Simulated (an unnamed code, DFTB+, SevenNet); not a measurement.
**Rhombohedral A7 Bi, elastic constant C33**

Reference value: 40.4 GPa (measured, 4 K, zero-point motion not removed; as tabulated in Arnaud et al. (2016), arXiv:1602.08959).

```csv
level (code),value (GPa),cell (Å³/atom)
GFN1-xTB as cut by DFTB+,67.6,34.30
SevenNet-l3i5,42.1,36.90
LDA (unnamed code),47.0,33.50
PBE (unnamed code),27.7,36.92
PBEsol (unnamed code),[?],34.43
PBEsol+SOC (unnamed code),37.0,35.51
r²SCAN (unnamed code),[?],35.38
```

What belongs in the gaps?


- PBEsol (unnamed code), value (GPa): 41.6
- r²SCAN (unnamed code), value (GPa): 37.4

Differences against the reference: GFN1-xTB as cut by DFTB+ +67 %, SevenNet-l3i5 +4.2 %, LDA +16.3 %, PBE -31 %, PBEsol +3.0 %, PBEsol+SOC -8.4 %, r²SCAN -7.4 %.

Once the reference is moved by up to 5.0 % (a margin picked here for doubts on the reference and the settings, and for temperature and zero-point motion) and values within 1.7 % count as equal, the nearest can be PBEsol (+3.0 %), SevenNet-l3i5 (+4.2 %), r²SCAN (-7.4 %) or PBEsol+SOC (-8.4 %). Of all the levels in the table, GFN1-xTB as cut by DFTB+ (+67 %) misses by most.

The reference isn't brought to a static lattice, while the calculations are for one, so the differences are not the levels' errors alone.  Density-functional levels without +SOC have no spin–orbit coupling. GFN1-xTB as cut by DFTB+: the method was fitted mainly to molecules. GFN1-xTB as cut by DFTB+: codes differ in how they cut the long-range tail of xTB's charge interaction in a crystal, so the value belongs to this code. LDA: LDA has no dispersion term either, though it tends to give short spacings of layers, chains or molecules. PBE, PBEsol, PBEsol+SOC: the cell comes from a level without a dispersion term, which matters for the spacing of layers, chains or molecules. Values are at the level's own equilibrium cell; r²SCAN at the measured cell. Cutoffs differ between the levels. The unnamed code's density-functional and Hartree–Fock values are scalar-relativistic unless marked +SOC, with PAW data made under PBE.

Machine-learned potentials (SevenNet-l3i5) are trained on DFT data: a solid inside that data is no test of them.

Differences are worked out from the printed values.
